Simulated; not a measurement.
# SiNCl (singlet): correlated methods under varied settings, part 2 of 2

Gaussian basis; the settings change from run to run. The steps go on from the part before.

## (7) MP2 on RHF/6-31G*

in.yaml

```yaml
crystal:
  periodic: [false, false, false]
  atoms:
    - {symbol: Cl, position_ang: [0.000000, 0.000000, 1.859000]}
    - {symbol: Si, position_ang: [0.000000, 0.000000, -0.150500]}
    - {symbol: N, position_ang: [0.000000, 0.000000, -1.708500]}
basis:
  gaussian: {orbitals: "6-31G*"}
magnetization: {spin_polarized: false}
correlation: {method: mp2, electrons: all}
```

Started as:

```console
dft run in.yaml --threads 1 --pin off --events-out ev --progress --plain --max-ram 2393MiB
```

Output:

```text
Functional definition: HF
  name "HF"
  cite "Fock, Z. Phys. 61, 126 (1930) doi:10.1007/BF01340294"
  parent pbe
  exchange = exact_x
  correlation = 0
466 factors; integrals over basis functions are off by at most 1.1e-3 eV
mean field evaluation 1: about -21836.8452 eV, gradient 4.8e1 eV
mean field evaluation 2: about -21837.0224 eV, gradient 4.8e1 eV
mean field evaluation 4: about -21843.1188 eV, gradient 4.3e0 eV
mean field evaluation 8: about -21843.2309 eV, gradient 4.0e-1 eV
mean field evaluation 16: about -21843.2353 eV, gradient 2.8e-6 eV
mean field evaluation 32: about -21837.7303 eV, gradient 6.0e-3 eV
mean field -21843.23527239 eV, -802.7240903836 hartree, gradient 2.8e-6 eV, S^2 0.000000; 3 other end points of the search recorded, 0 dependent functions left out; unrestricted orbitals would lower it
reference -21843.23527239 eV, -802.7240903836 hartree; 19, 19 occupied and 34, 34 virtual orbitals, 466 factors
second order -12.14683802 eV of doubles, -0.00000000 eV of singles
Total energy: -21855.38211040 eV, -803.1704784473 hartree
```

It took 1.6 s on 1 thread of Intel Xeon at 2.50GHz, shared host.

## (8) BCCD on UHF/STO-3G

in.yaml: that of step 7 with these lines changed.

```diff
@@ -7,4 +7,4 @@
 basis:
-  gaussian: {orbitals: "6-31G*"}
-magnetization: {spin_polarized: false}
-correlation: {method: mp2, electrons: all}
+  gaussian: {orbitals: STO-3G}
+magnetization: {spin_polarized: true, initial_magnetization: 0}
+correlation: {method: bccd, electrons: outside_noble_gas}
```

Launched as before.

Output:

```text
Functional definition: HF
  name "HF"
  cite "Fock, Z. Phys. 61, 126 (1930) doi:10.1007/BF01340294"
  parent pbe
  exchange = exact_x
  correlation = 0
254 factors; integrals over basis functions are off by at most 3.4e-5 eV
mean field evaluation 1: about -21591.7008 eV, gradient 3.3e1 eV
mean field evaluation 2: about -21591.7188 eV, gradient 3.3e1 eV
mean field evaluation 4: about -21599.7567 eV, gradient 1.7e0 eV
mean field evaluation 8: about -21599.7916 eV, gradient 2.4e-2 eV
mean field evaluation 16: about -21599.8386 eV, gradient 5.6e-1 eV
mean field evaluation 32: about -21600.9066 eV, gradient 7.1e-1 eV
mean field evaluation 64: about -21599.7916 eV, gradient 2.5e-4 eV
mean field evaluation 96: about -21600.8552 eV, gradient 1.7e0 eV
mean field evaluation 128: about -21596.6419 eV, gradient 1.3e-2 eV
mean field evaluation 160: about -21597.8630 eV, gradient 1.8e0 eV
mean field evaluation 192: about -21596.6423 eV, gradient 7.7e-3 eV
mean field evaluation 224: about -21596.7267 eV, gradient 1.8e1 eV
mean field evaluation 256: about -21589.2123 eV, gradient 1.6e1 eV
mean field evaluation 288: about -21592.2052 eV, gradient 2.0e-3 eV
mean field evaluation 320: about -21591.9142 eV, gradient 3.7e-2 eV
mean field evaluation 352: about -21591.6108 eV, gradient 1.2e-1 eV
mean field evaluation 384: about -21594.1510 eV, gradient 9.1e-3 eV
mean field -21600.93070308 eV, -793.8195617016 hartree, gradient 1.7e-6 eV, S^2 1.283770; 8 other end points of the search recorded, 0 dependent functions left out
determinant -21600.93070308 eV, -793.8195617016 hartree, with singles and doubles -21605.01491239 eV, -793.9696536251 hartree
determinant -21598.55270069 eV, -793.7321717255 hartree, with singles and doubles -21601.23599433 eV, -793.8307809482 hartree
11 core orbitals not correlated: weight in the atoms' cores, before any rotation towards them, 0.999 or more for the frozen orbitals, at most 0.000 for the correlated occupied ones
reference -21600.93070308 eV, -793.8195617016 hartree; 8, 8 occupied and 4, 4 virtual orbitals, 254 factors
second order -2.04011077 eV of doubles, -0.00000000 eV of singles
cycle   1  -3.88899371 eV  change    2.0e-1 eV  update   1.4e-1
cycle   2  -4.15785117 eV  change   -2.7e-1 eV  update   6.2e-2
cycle   3  -4.11628811 eV  change    4.2e-2 eV  update   3.3e-2
cycle   4  -4.07055503 eV  change    4.6e-2 eV  update   2.5e-2
cycle   5  -4.05659600 eV  change    1.4e-2 eV  update   1.7e-2
cycle   6  -4.04250528 eV  change    1.4e-2 eV  update   9.1e-3
cycle   7  -4.04105614 eV  change    1.4e-3 eV  update   4.1e-3
cycle   8  -4.04909638 eV  change   -8.0e-3 eV  update   1.5e-3
cycle   9  -4.05195247 eV  change   -2.9e-3 eV  update   6.9e-4
cycle  10  -4.05310870 eV  change   -1.2e-3 eV  update   2.9e-4
cycle  11  -4.05330121 eV  change   -1.9e-4 eV  update   1.2e-4
cycle  12  -4.05329727 eV  change    3.9e-6 eV  update   5.6e-5
cycle  13  -4.05339533 eV  change   -9.8e-5 eV  update   2.8e-5
cycle  14  -4.05336927 eV  change    2.6e-5 eV  update   1.4e-5
cycle  15  -4.05335357 eV  change    1.6e-5 eV  update   5.5e-6
WARN: the results are in doubt because among natural orbitals full CI differs from the method by -0.322 eV
Total energy: -21604.98405665 eV, -793.9685196979 hartree
In doubt: among natural orbitals full CI differs from the method by -0.322 eV
```

Run time: 2.4 s. Hardware: 1 thread of Intel Xeon at 2.50GHz, shared host.

From the report: ⟨S²⟩ of the determinant 1.284 (pure singlet: 0.00); correlation -4.0534 eV; largest double amplitude 0.16. The determinant is far from a pure spin state, so its energy mixes those of several spin states (harmless only where they are near-degenerate, as at dissociation). Mind the lines of doubt at the end of the log.

## (9) MP2 on UHF/STO-3G

in.yaml: that of step 8 with these lines changed.

```diff
@@ -9,2 +9,4 @@
 magnetization: {spin_polarized: true, initial_magnetization: 0}
-correlation: {method: bccd, electrons: outside_noble_gas}
+correlation: {method: mp2, electrons: outside_noble_gas}
+scf: {lower_state_search: off}
+output: {forces: true}
```

Launched as before.

Output:

```text
Functional definition: HF
  name "HF"
  cite "Fock, Z. Phys. 61, 126 (1930) doi:10.1007/BF01340294"
  parent pbe
  exchange = exact_x
  correlation = 0
these checks for a lower state are left out or cut short: starts, cluster_reference, orbital_swaps, neighbouring_geometries, increment
254 factors; integrals over basis functions are off by at most 3.4e-5 eV
mean field evaluation 1: about -21591.7008 eV, gradient 3.3e1 eV
mean field evaluation 2: about -21591.7188 eV, gradient 3.3e1 eV
mean field evaluation 4: about -21599.7567 eV, gradient 1.7e0 eV
mean field evaluation 8: about -21599.7916 eV, gradient 2.4e-2 eV
mean field evaluation 16: about -21599.8386 eV, gradient 5.6e-1 eV
mean field evaluation 32: about -21600.9066 eV, gradient 7.1e-1 eV
mean field -21600.93070308 eV, -793.8195617016 hartree, gradient 1.7e-6 eV, S^2 1.283770; 3 other end points of the search recorded, 0 dependent functions left out
11 core orbitals not correlated: weight in the atoms' cores, before any rotation towards them, 0.999 or more for the frozen orbitals, at most 0.000 for the correlated occupied ones
reference -21600.93070308 eV, -793.8195617016 hartree; 8, 8 occupied and 4, 4 virtual orbitals, 254 factors
second order -2.04011077 eV of doubles, -0.00000000 eV of singles
the calculation of the forces begins
Total energy: -21602.97081385 eV, -793.8945343894 hartree
Atom 0 at     0.000000     0.000000     1.859000 Å, force     0.000000    -0.000000     2.270617 eV/Å
Atom 1 at     0.000000     0.000000    -0.150500 Å, force     0.000000    -0.000000    -2.738846 eV/Å
Atom 2 at     0.000000     0.000000    -1.708500 Å, force    -0.000000     0.000000     0.468229 eV/Å
Dipole moment:    -0.000000    -0.000000     0.159697 e Å
Checks for a lower state left out: starts, cluster_reference, orbital_swaps, neighbouring_geometries, increment
```

Run time: 1.2 s. Hardware: 1 thread of Intel Xeon at 2.50GHz, shared host.

From the report: ⟨S²⟩ of the determinant 1.284 (pure singlet: 0.00). The determinant is far from a pure spin state, so its energy mixes those of several spin states (harmless only where they are near-degenerate, as at dissociation).

## (10) CCSD/cc-pVDZ

in.yaml

```yaml
crystal:
  periodic: [false, false, false]
  atoms:
    - {symbol: Cl, position_ang: [0.000000, 0.000000, 1.859000]}
    - {symbol: Si, position_ang: [0.000000, 0.000000, -0.150500]}
    - {symbol: N, position_ang: [0.000000, 0.000000, -1.708500]}
basis:
  gaussian: {orbitals: cc-pVDZ}
magnetization: {spin_polarized: false}
hamiltonian: {xc: {name: r2SCAN}}
correlation: {method: ccsd, electrons: outside_noble_gas}
```

Launched as before.

Output:

```text
Functional definition: r2SCAN
  name "r2SCAN"
  cite "Furness, Kaplan, Ning, Perdew & Sun, J. Phys. Chem. Lett. 11, 8208 (2020) doi:10.1021/acs.jpclett.0c02405"
  cite "Furness, Kaplan, Ning, Perdew & Sun, J. Phys. Chem. Lett. 11, 9248 (2020) doi:10.1021/acs.jpclett.0c03077"
  parent r2scan
  parameter k0 = 0.174
  parameter k1 = 0.065
  parameter a1 = 4.9479
  exchange = r2scan_x(k0 = k0, k1 = k1, a1 = a1)
  correlation = r2scan_c
515 factors; integrals over basis functions are off by at most 7.1e-4 eV
mean field evaluation 1: about -21869.1693 eV, gradient 7.9e1 eV
mean field evaluation 2: about -21869.1686 eV, gradient 7.9e1 eV
mean field evaluation 4: about -21882.4997 eV, gradient 2.8e1 eV
mean field evaluation 8: about -21885.5753 eV, gradient 3.2e0 eV
mean field evaluation 16: about -21885.6009 eV, gradient 4.0e-5 eV
mean field evaluation 32: about -21872.0882 eV, gradient 2.8e1 eV
mean field -21885.60091791 eV, -804.2809991402 hartree, gradient 3.9e-6 eV, S^2 0.000000; 0 other end points of the search recorded, 0 dependent functions left out
11 core orbitals not correlated: weight in the atoms' cores, before any rotation towards them, 1.000 or more for the frozen orbitals, at most 0.000 for the correlated occupied ones
reference -21843.71494278 eV, -802.7417179454 hartree; 8, 8 occupied and 31, 31 virtual orbitals, 515 factors
second order -12.77864352 eV of doubles, -0.46131912 eV of singles
cycle   1  -10.91439296 eV  change     2.3e0 eV  update   2.6e-1
cycle   2  -11.92111921 eV  change    -1.0e0 eV  update   1.7e-1
cycle   3  -12.08619895 eV  change   -1.7e-1 eV  update   2.6e-2
cycle   4  -12.13687968 eV  change   -5.1e-2 eV  update   1.2e-2
cycle   5  -12.15304593 eV  change   -1.6e-2 eV  update   4.6e-3
cycle   6  -12.15831012 eV  change   -5.3e-3 eV  update   1.5e-3
cycle   7  -12.15620468 eV  change    2.1e-3 eV  update   5.3e-4
cycle   8  -12.15673826 eV  change   -5.3e-4 eV  update   2.2e-4
cycle   9  -12.15702412 eV  change   -2.9e-4 eV  update   8.2e-5
cycle  10  -12.15687141 eV  change    1.5e-4 eV  update   3.5e-5
cycle  11  -12.15686202 eV  change    9.4e-6 eV  update   1.7e-5
WARN: the results are in doubt because among natural orbitals full CI differs from the method by -0.150 eV
Total energy: -21855.87180480 eV, -803.1884743845 hartree
In doubt: among natural orbitals full CI differs from the method by -0.150 eV
```

It took 4.8 s on 1 thread of Intel Xeon at 2.50GHz, shared host.

From the report: correlation -12.1569 eV; T1 0.012; largest double amplitude 0.10. The orbitals are Kohn-Sham ones, so correlation energy and T1 don't compare with those on Hartree-Fock orbitals. The program marks this result as in doubt; its last lines say why.

## (11) The runs in one table

 † marks a result that the program doubts.

```tsv
level	correlated	functions	energy (eV)	time
CCSD on RHF/cc-pVDZ †	outside noble gas	50	-21856.0492	9.5 s
HF/6-31G		35	-21840.6027	0.48 s
MP2 on UHF/cc-pVDZ	outside noble gas	50	-21856.0603	2.1 s
MP2 on UHF/cc-pVDZ	all	50	-21854.7634	6 s
BCCD(T)/STO-3G (on B3LYP orbitals) †	outside noble gas	23	-21605.2567	3.8 s
MP2 on RHF/6-31G*	all	53	-21855.3821	1.6 s
BCCD on UHF/STO-3G †	outside noble gas	23	-21604.9841	2.4 s
MP2 on UHF/STO-3G	outside noble gas	23	-21602.9708	1.2 s
CCSD/cc-pVDZ (on r2SCAN orbitals) †	outside noble gas	50	-21855.8718	4.8 s
```

## (12) Summary of results

What follows sums up all 2 parts.

| quantity | value |
| --- | --- |
| runs | 9 |
| quickest | HF/6-31G, 0.48 s |
| slowest | CCSD on RHF/cc-pVDZ †, 9.5 s |

In words: Total energies in different bases, with other cores or another treatment of relativity can't be set against each other. CCSD on RHF/cc-pVDZ † took 20 times as long as HF/6-31G; the jobs differ in more than the method.
